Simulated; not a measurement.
# SiO (quintet): one geometry, many settings

Aim: run SiO (quintet) at one geometry under a spread of methods and options, and see what each costs and gives.

The runs use an electronic-structure code, Gaussian basis; the settings change from run to run.

21 further runs of the same task are left out: 7 that didn't finish, 14 set aside as unsound or not needed.

## 1. The system

The geometry is a PBE0/def2-TZVP stationary point (not a proven minimum) of the parent state, kept for this charge and spin.

2 atoms, charge 0, spin multiplicity 5.

Atoms are counted from 1 here; the program's logs count them from 0.

Bond lengths: Si1–O2 1.724 Å.

## 2. BCCD/6-31G*

in.yaml

```yaml
crystal:
  periodic: [false, false, false]
  atoms:
    - {symbol: Si, position_ang: [0.000000, 0.000000, 0.000000]}
    - {symbol: O, position_ang: [0.000000, 0.000000, 1.723500]}
basis:
  gaussian: {orbitals: "6-31G*"}
magnetization: {spin_polarized: true, initial_magnetization: 4}
hamiltonian: {xc: {name: PBE}}
correlation: {method: bccd, electrons: all}
scf: {omitted_lower_state_checks: [cluster_reference]}
output: {forces: true}
```

Command:

```bash
dft run in.yaml --threads 1 --pin off --events-out ev --progress --plain --max-ram 2393MiB
```

The program printed:

```text
Functional definition: PBE
  name "PBE"
  cite "Perdew, Burke & Ernzerhof, Phys. Rev. Lett. 77, 3865 (1996) doi:10.1103/PhysRevLett.77.3865"
  parent pbe
  parameter kappa = 0.804
  parameter beta = 0.06672455060314922
  exchange = pbe_x(kappa = kappa, mu = beta*pi^2/3)
  correlation = pbe_c(beta = beta)
these checks for a lower state are left out or cut short: cluster_reference
292 factors; integrals over basis functions are off by at most 7.2e-4 eV
mean field evaluation 1: about -9909.8802 eV, gradient 1.4e1 eV
mean field evaluation 2: about -9909.8790 eV, gradient 1.4e1 eV
mean field evaluation 4: about -9910.0648 eV, gradient 9.3e0 eV
mean field evaluation 8: about -9910.6329 eV, gradient 2.3e-2 eV
mean field evaluation 16: about -9910.6326 eV, gradient 4.2e-6 eV
mean field evaluation 32: about -9910.6326 eV, gradient 7.6e-7 eV
mean field -9910.63257091 eV, -364.2090293131 hartree, gradient 4.2e-6 eV, S^2 6.002659; 5 other end points of the search recorded, 0 dependent functions left out
reference -9893.55125876 eV, -363.5813026695 hartree; 13, 9 occupied and 21, 25 virtual orbitals, 292 factors
second order -5.32614568 eV of doubles, -0.46181388 eV of singles
cycle   1  -5.78648981 eV  change   -1.0e-2 eV  update   7.6e-2
cycle   2  -5.93262748 eV  change   -1.5e-1 eV  update   3.5e-2
cycle   3  -5.98995525 eV  change   -5.7e-2 eV  update   9.5e-3
cycle   4  -5.99392104 eV  change   -4.0e-3 eV  update   4.6e-3
cycle   5  -5.99379243 eV  change    1.3e-4 eV  update   2.6e-3
cycle   6  -5.99306865 eV  change    7.2e-4 eV  update   1.0e-3
cycle   7  -5.99262111 eV  change    4.5e-4 eV  update   3.9e-4
cycle   8  -5.99256623 eV  change    5.5e-5 eV  update   1.6e-4
cycle   9  -5.99248939 eV  change    7.7e-5 eV  update   6.2e-5
cycle  10  -5.99247810 eV  change    1.1e-5 eV  update   2.7e-5
cycle  11  -5.99247772 eV  change    3.8e-7 eV  update   1.0e-5
cycle  12  -5.99247378 eV  change    3.9e-6 eV  update   3.7e-6
cycle  13  -5.99247458 eV  change   -8.0e-7 eV  update   1.5e-6
cycle  14  -5.99247447 eV  change    1.2e-7 eV  update   5.6e-7
the calculation of the forces begins
Total energy: -9899.54373323 eV, -363.8015220443 hartree
Atom 0 at     0.000000     0.000000     0.000000 Å, force    -0.000000    -0.000000    -1.628094 eV/Å
Atom 1 at     0.000000     0.000000     1.723500 Å, force     0.000000     0.000000     1.628094 eV/Å
Dipole moment:    -0.000000    -0.000000    -0.312636 e Å
Checks for a lower state left out: cluster_reference
```

It took 4.7 s on 1 thread of Arm Neoverse V2, shared host.

From the report: ⟨S²⟩ of the determinant 6.003 (pure quintet: 6.00); correlation -5.9925 eV; largest double amplitude 0.04.

## 3. MRCISD+Q(6,5)/6-31G*

in.yaml

```yaml
crystal:
  periodic: [false, false, false]
  atoms:
    - {symbol: Si, position_ang: [0.000000, 0.000000, 0.000000]}
    - {symbol: O, position_ang: [0.000000, 0.000000, 1.723500]}
basis:
  gaussian: {orbitals: "6-31G*"}
magnetization: {spin_polarized: false, initial_magnetization: 4}
hamiltonian: {pseudopotentials: {relativity: scalar}}
correlation: {method: fic_mrcisd_q, electrons: outside_noble_gas, active_space: {window: {electrons: 6, orbitals: 5}, states: [{multiplicity: 5, weights: [1, 1]}]}}
scf: {lower_state_search: off}
```

Same command.

The program printed:

```text
Functional definition: HF
  name "HF"
  cite "Fock, Z. Phys. 61, 126 (1930) doi:10.1007/BF01340294"
  parent pbe
  exchange = exact_x
  correlation = 0
these checks for a lower state are left out or cut short: stability, starts, cluster_reference, orbital_swaps, neighbouring_geometries, increment
511 factors; integrals over basis functions are off by at most 1.4e-7 eV
mean field evaluation 1: about -9908.9872 eV, gradient 9.6e0 eV
mean field evaluation 2: about -9909.0248 eV, gradient 9.6e0 eV
mean field evaluation 4: about -9910.0481 eV, gradient 1.8e0 eV
mean field evaluation 8: about -9910.1510 eV, gradient 4.6e-1 eV
mean field -9910.15161945 eV, -364.1913546729 hartree, gradient 6.6e-6 eV, S^2 6.000000; 0 other end points of the search recorded, 0 dependent functions left out
reference -9910.15161945 eV, -364.1913546729 hartree; 13, 9 occupied and 21, 25 virtual orbitals, 511 factors
state -9910.12282362 eV, -364.1902964456 hartree
state -9910.12282362 eV, -364.1902964456 hartree
contracted CI cycle   1: correlation 0.00000000 eV, 0.0000000000 hartree, residual 2.20e1 eV
contracted CI cycle   2: correlation -4.78529744 eV, -0.1758564375 hartree, residual 3.12e0 eV
contracted CI cycle   3: correlation -4.94531024 eV, -0.1817367991 hartree, residual 1.09e0 eV
contracted CI cycle   4: correlation -4.96634065 eV, -0.1825096527 hartree, residual 3.81e-1 eV
contracted CI cycle   5: correlation -4.97022925 eV, -0.1826525561 hartree, residual 1.94e-1 eV
contracted CI cycle   6: correlation -4.97096742 eV, -0.1826796834 hartree, residual 7.25e-2 eV
contracted CI cycle   7: correlation -4.97105570 eV, -0.1826829277 hartree, residual 2.22e-2 eV
contracted CI cycle   8: correlation -4.97106375 eV, -0.1826832234 hartree, residual 6.24e-3 eV
contracted CI cycle   9: correlation -4.97106454 eV, -0.1826832522 hartree, residual 2.37e-3 eV
contracted CI cycle  10: correlation -4.97106464 eV, -0.1826832558 hartree, residual 7.92e-4 eV
contracted CI cycle   1: correlation 0.00000000 eV, 0.0000000000 hartree, residual 2.20e1 eV
contracted CI cycle   2: correlation -4.78529744 eV, -0.1758564375 hartree, residual 3.12e0 eV
contracted CI cycle   3: correlation -4.94531024 eV, -0.1817367991 hartree, residual 1.09e0 eV
contracted CI cycle   4: correlation -4.96634065 eV, -0.1825096527 hartree, residual 3.81e-1 eV
contracted CI cycle   5: correlation -4.97022925 eV, -0.1826525561 hartree, residual 1.94e-1 eV
contracted CI cycle   6: correlation -4.97096742 eV, -0.1826796834 hartree, residual 7.25e-2 eV
contracted CI cycle   7: correlation -4.97105571 eV, -0.1826829277 hartree, residual 2.22e-2 eV
contracted CI cycle   8: correlation -4.97106375 eV, -0.1826832234 hartree, residual 6.24e-3 eV
contracted CI cycle   9: correlation -4.97106454 eV, -0.1826832522 hartree, residual 2.37e-3 eV
contracted CI cycle  10: correlation -4.97106464 eV, -0.1826832558 hartree, residual 7.92e-4 eV
state -9910.12282362 eV, -364.1902964456 hartree; corrected -9915.44623870 eV, -364.3859283412 hartree
state -9910.12282362 eV, -364.1902964456 hartree; corrected -9915.44623870 eV, -364.3859283412 hartree
Total energy: -9915.44623870 eV, -364.3859283412 hartree
Relativity: scalar
Checks for a lower state left out: stability, starts, cluster_reference, orbital_swaps, neighbouring_geometries, increment
```

Run time: 0.66 s. Hardware: 1 thread of Arm Neoverse V2, shared host.

From the report: 2 determinants; active occupations (of the averaged states) 1.50, 1.50, 1.00, 1.00, 1.00.

## 4. CCSDT(Q) on ROHF/6-31G

in.yaml

```yaml
crystal:
  periodic: [false, false, false]
  atoms:
    - {symbol: Si, position_ang: [0.000000, 0.000000, 0.000000]}
    - {symbol: O, position_ang: [0.000000, 0.000000, 1.723500]}
basis:
  gaussian: {orbitals: 6-31G}
magnetization: {spin_polarized: false, initial_magnetization: 4}
correlation: {method: ccsdt_q, electrons: outside_noble_gas}
accuracy: high
```

The command is unchanged.

The program printed:

```text
Functional definition: HF
  name "HF"
  cite "Fock, Z. Phys. 61, 126 (1930) doi:10.1007/BF01340294"
  parent pbe
  exchange = exact_x
  correlation = 0
406 factors; integrals over basis functions are off by at most 2.7e-9 eV
mean field evaluation 1: about -9891.8576 eV, gradient 8.5e0 eV
mean field evaluation 2: about -9891.9746 eV, gradient 8.5e0 eV
mean field evaluation 4: about -9892.8416 eV, gradient 1.4e0 eV
mean field evaluation 8: about -9892.9326 eV, gradient 1.5e-1 eV
mean field evaluation 16: about -9892.9334 eV, gradient 1.4e-8 eV
mean field evaluation 32: about -9891.3485 eV, gradient 4.8e-2 eV
mean field evaluation 64: about -9888.2565 eV, gradient 1.2e-8 eV
mean field evaluation 96: about -9889.4276 eV, gradient 2.1e1 eV
mean field evaluation 128: about -9889.6538 eV, gradient 2.1e1 eV
mean field evaluation 160: about -9892.9334 eV, gradient 2.4e-2 eV
mean field evaluation 192: about -9887.6833 eV, gradient 2.7e-3 eV
mean field evaluation 224: about -9887.6834 eV, gradient 8.2e-2 eV
mean field evaluation 256: about -9891.3742 eV, gradient 1.2e-3 eV
mean field evaluation 288: about -9888.2565 eV, gradient 2.5e-3 eV
mean field evaluation 320: about -9889.0559 eV, gradient 3.5e-1 eV
mean field evaluation 352: about -9888.6221 eV, gradient 2.6e0 eV
mean field evaluation 384: about -9885.8698 eV, gradient 5.2e-3 eV
mean field evaluation 416: about -9884.3317 eV, gradient 5.1e-3 eV
mean field -9892.93342430 eV, -363.5585976718 hartree, gradient 7.2e-8 eV, S^2 6.000000; 10 other end points of the search recorded, 0 dependent functions left out
mean field evaluation 448: about -9891.5552 eV, gradient 8.6e0 eV
mean field evaluation 480: about -9891.5336 eV, gradient 2.4e-3 eV
determinant -9892.93342430 eV, -363.5585976718 hartree, with singles and doubles -9896.02957115 eV, -363.6723789699 hartree
determinant -9891.37420899 eV, -363.5012975662 hartree, with singles and doubles -9893.74928806 eV, -363.5885801120 hartree
determinant -9890.29548897 eV, -363.4616553366 hartree, with singles and doubles -9893.28588002 eV, -363.5715501808 hartree
determinant -9888.25652670 eV, -363.3867248551 hartree, with singles and doubles -9890.84084401 eV, -363.4816967646 hartree
6 core orbitals not correlated: weight in the atoms' cores, before any rotation towards them, 1.000 or more for the frozen orbitals, at most 0.000 for the correlated occupied ones
reference -9892.93342430 eV, -363.5585976718 hartree; 7, 3 occupied and 9, 13 virtual orbitals, 406 factors
second order -2.72574240 eV of doubles, -0.04477600 eV of singles
cycle   1  -2.91543937 eV  change   -1.4e-1 eV  update   6.3e-2
cycle   2  -3.05463504 eV  change   -1.4e-1 eV  update   2.8e-2
cycle   3  -3.14935124 eV  change   -9.5e-2 eV  update   2.1e-2
cycle   4  -3.15342151 eV  change   -4.1e-3 eV  update   8.1e-3
cycle   5  -3.15110951 eV  change    2.3e-3 eV  update   4.1e-3
cycle   6  -3.15275776 eV  change   -1.6e-3 eV  update   1.6e-3
cycle   7  -3.15311876 eV  change   -3.6e-4 eV  update   8.4e-4
cycle   8  -3.15303881 eV  change    8.0e-5 eV  update   4.2e-4
cycle   9  -3.15307871 eV  change   -4.0e-5 eV  update   2.4e-4
cycle  10  -3.15313706 eV  change   -5.8e-5 eV  update   1.2e-4
cycle  11  -3.15316449 eV  change   -2.7e-5 eV  update   6.8e-5
cycle  12  -3.15317191 eV  change   -7.4e-6 eV  update   3.7e-5
cycle  13  -3.15318159 eV  change   -9.7e-6 eV  update   1.9e-5
cycle  14  -3.15317899 eV  change    2.6e-6 eV  update   7.7e-6
cycle  15  -3.15318102 eV  change   -2.0e-6 eV  update   3.6e-6
cycle  16  -3.15318329 eV  change   -2.3e-6 eV  update   1.9e-6
cycle  17  -3.15318442 eV  change   -1.1e-6 eV  update   1.0e-6
cycle  18  -3.15318552 eV  change   -1.1e-6 eV  update   6.0e-7
cycle  19  -3.15318556 eV  change   -4.6e-8 eV  update   2.9e-7
cycle  20  -3.15318540 eV  change    1.7e-7 eV  update   1.5e-7
cycle  21  -3.15318539 eV  change    5.7e-9 eV  update   9.8e-8
cycle  22  -3.15318542 eV  change   -2.3e-8 eV  update   6.5e-8
cycle  23  -3.15318541 eV  change    6.3e-9 eV  update   3.7e-8
cycle  24  -3.15318543 eV  change   -1.7e-8 eV  update   2.3e-8
cycle  25  -3.15318545 eV  change   -2.6e-8 eV  update   1.6e-8
cycle  26  -3.15318546 eV  change   -2.6e-9 eV  update   8.6e-9
cycle  27  -3.15318546 eV  change   -2.6e-9 eV  update   5.1e-9
cycle  28  -3.15318546 eV  change  -2.6e-10 eV  update   2.3e-9
cycle  29  -3.15318546 eV  change   9.1e-10 eV  update   1.2e-9
perturbative correction -0.00733217 eV, -0.0002694522 hartree
Total energy: -9896.09394192 eV, -363.6747445522 hartree
```

Run time: 3.5 s. Hardware: 1 thread of Arm Neoverse V2, shared host.

From the report: correlation -3.1605 eV; T1 0.025; largest double amplitude 0.06.

(Part 1 of 2 ends here.)
